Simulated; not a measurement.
# H₂SO (triplet): trial inputs and their diagnosis at distance O1–H3 along a hydrogen transfer = 1.056 Å

2 inputs are run for H₂SO (triplet) as typed; the log has to tell whether the result can be used and what must change.

Computed with an electronic-structure code, Gaussian basis. Level: the settings change from run to run.

13 further runs of the same task are left out: 12 that didn't finish, 1 set aside as unsound or not needed.

**1. What is computed**

The geometry derives from fragments relaxed apart (PBE0/def2-TZVP) and kept rigid, so it is no stationary point. A hydrogen atom is moved between rigid fragments.

4 atoms, charge 0, spin multiplicity 3.

Atoms are counted from 1 here; the program's logs count them from 0.

Bond lengths: O1–H2 0.960 Å, O1–H3 1.056 Å. Angles: H2–O1–H3 105.1°.

Geometry (Å):

```xyz
4
charge 0, multiplicity 3
O    -0.9557   -0.2316    0.0000
H    -1.2050    0.6949    0.0000
H     0.1003   -0.2316    0.0000
S     2.0603   -0.2316    0.0000
```

**2. Attempt 1**

in.yaml

```yaml
crystal:
  periodic: [false, false, false]
  atoms:
    - {symbol: O, position_ang: [-0.955673, -0.231644, 0.000000]}
    - {symbol: H, position_ang: [-1.204982, 0.694932, 0.000000]}
    - {symbol: H, position_ang: [0.100327, -0.231644, 0.000000]}
    - {symbol: S, position_ang: [2.060327, -0.231644, 0.000000]}
basis:
  gaussian: {orbitals: cc-pVDZ}
magnetization: {spin_polarized: false, initial_magnetization: 2}
correlation: {active_space: {window: {electrons: 2, orbitals: 1}}}
```

Started as:

```
dft run in.yaml --threads 1 --pin off --events-out ev --progress --plain --max-ram 2393MiB
```

Log:

```text
Functional definition: HF
  name "HF"
  cite "Fock, Z. Phys. 61, 126 (1930) doi:10.1007/BF01340294"
  parent pbe
  exchange = exact_x
  correlation = 0
408 factors; integrals over basis functions are off by at most 1.6e-3 eV
mean field evaluation 1: about -12881.8704 eV, gradient 3.5e1 eV
mean field evaluation 2: about -12881.8868 eV, gradient 3.5e1 eV
mean field evaluation 4: about -12883.8372 eV, gradient 1.7e1 eV
mean field evaluation 8: about -12884.5505 eV, gradient 6.3e-1 eV
mean field evaluation 16: about -12884.5582 eV, gradient 3.5e-6 eV
mean field evaluation 32: about -12884.5581 eV, gradient 4.3e-3 eV
mean field evaluation 64: about -12868.2299 eV, gradient 4.6e1 eV
mean field evaluation 96: about -12884.4097 eV, gradient 2.2e-1 eV
mean field evaluation 128: about -12884.5112 eV, gradient 4.2e-1 eV
mean field evaluation 160: about -12884.3985 eV, gradient 3.3e-4 eV
mean field evaluation 192: about -12884.3985 eV, gradient 2.4e-5 eV
mean field -12884.55815703 eV, -473.4987788038 hartree, gradient 3.5e-6 eV, S^2 2.000000; 13 other end points of the search recorded, 0 dependent functions left out
reference -12884.55815703 eV, -473.4987788038 hartree; 14, 12 occupied and 28, 30 virtual orbitals, 408 factors
Error: 2 electrons in 1 orbitals form no window around the highest filled level of the reference
```

Run time: 1.3 s. Hardware: 1 thread of Arm Neoverse V2, shared host.

Diagnosis: The run stopped with an error. The active window can't be built from these electrons and orbitals. Cure: choose counts that fit the spin, the electrons and the basis.

(Part 1 of 2 ends here.)
